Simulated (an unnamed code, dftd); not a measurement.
System: C$_{2}$H$_{5}$NO, charge 0, singlet. C2H5NO (SMILES O=C(N)C).
B3LYP-D3(BJ)/def2-TZVP minimum from the unnamed code:
```xyz
9

O      0.4073     1.2798     0.2945
C      0.0816     0.1387     0.0326
N      0.9986    -0.8468    -0.1811
C     -1.3711    -0.2792    -0.0780
H      0.7350    -1.7899    -0.3986
H     -1.8456     0.3221    -0.8534
H     -1.5079    -1.3353    -0.3100
H     -1.8689    -0.0518     0.8645
H      1.9753    -0.6128    -0.1189
```
Charge 0, spin multiplicity 1.

Wanted: enthalpy of formation at 298 K (by atomisation, with harmonic B3LYP-D3(BJ) thermal terms and the atoms' measured values of the G2/97 table; no spin-orbit terms), in kcal/mol. UHF or UKS for unpaired electrons; spin-orbit terms are left out. Correlated methods leave the cores frozen. Rows without X2C or -DK are non-relativistic. CBS(X,Y): correlation extrapolated as X^-3, Hartree-Fock from the larger set. A bracket is a step between two methods taken in the basis named. Functionals run without relativity, which enters their misses. Double hybrids freeze cores in their MP2 part. 'core' is core correlation in cc-pwCVTZ, 'X2C' scalar relativity in cc-pVTZ-DK, both at CCSD(T). Where a partner has so few electrons that a lower coupled-cluster level is exact, that level stands in.

Measured: -57.0 kcal/mol, -238.5 kJ/mol (G2/97 table in ASE (Curtiss et al.)); atomic spin-orbit terms, which the calculations lack, would raise the computed values.

```tsv
level	program	enthalpy of formation at 298 K (kcal/mol)	error against that value
HF/cc-pVDZ	unnamed code	220.1	277.1
PBE0-D3(BJ)/def2-TZVPD	unnamed code + dftd3	-61.5	-4.5
r2SCANh/def2-TZVPD	unnamed code	-49.4	7.6
CAM-B3LYP-D3(BJ)/def2-TZVPD	unnamed code + dftd3	-62.4	-5.4
CAM-B3LYP-D4/def2-TZVPD	unnamed code + dftd4	-62.6	-5.6
CAM-B3LYP/def2-TZVPD	unnamed code	-60.2	-3.2
B2GP-PLYP-D3(BJ)/def2-TZVPD	unnamed code + dftd3	-45.4	11.6
MP2/CBS(cc-pVTZ,cc-pVQZ)	unnamed code	-72.6	-15.6
CCSD/cc-pVDZ	unnamed code	28.8	85.8
CCSD/cc-pVTZ	unnamed code	-14.4	42.6
CCSD/cc-pVQZ	unnamed code	-28.4	28.6
CCSDT(Q)/cc-pVDZ	unnamed code	17.3	74.3
CCSD(T)/CBS(cc-pVTZ,cc-pVQZ) + [CCSDT(Q) - CCSD(T)]/cc-pVDZ + core + X2C	unnamed code	-57.4	-0.4
```
